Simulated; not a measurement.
With plane-wave PAW r²SCAN+D4, Ge in the diamond structure (Fd-3m) relaxes to a = 5.654 Å. Ge has 4 nearest neighbours from 2.45 Å (tetrahedral).

The Kohn–Sham gap is 0.46 eV (direct). The valence maximum lies at Γ and the conduction minimum at Γ.

Measured, for comparison: gap (eV) 0.79 [static lattice; as given in Anna Miglio, Véronique Brousseau-Couture, Emile Godbout et al., npj Computational Materials (2020), arXiv:2011.12765] against 0.46 (no spin–orbit coupling); a (Å) 5.644 [static lattice; 0 K; as given in Daniel Mejia-Rodriguez, S. B. Trickey, Physical review. B. (2018), arXiv:1807.09216] against 5.654. The calculation is for a static lattice.

The r²SCAN+D4 relaxation kept the symmetry of its start. Scalar-relativistic: spin–orbit coupling is off unless named, which matters more the heavier the elements.

Potentials: the earlier of the program's two PAW sets. The files were generated under PBE; for other functionals the program regenerates the frozen cores, and for LDA and PBEsol the local potential too.
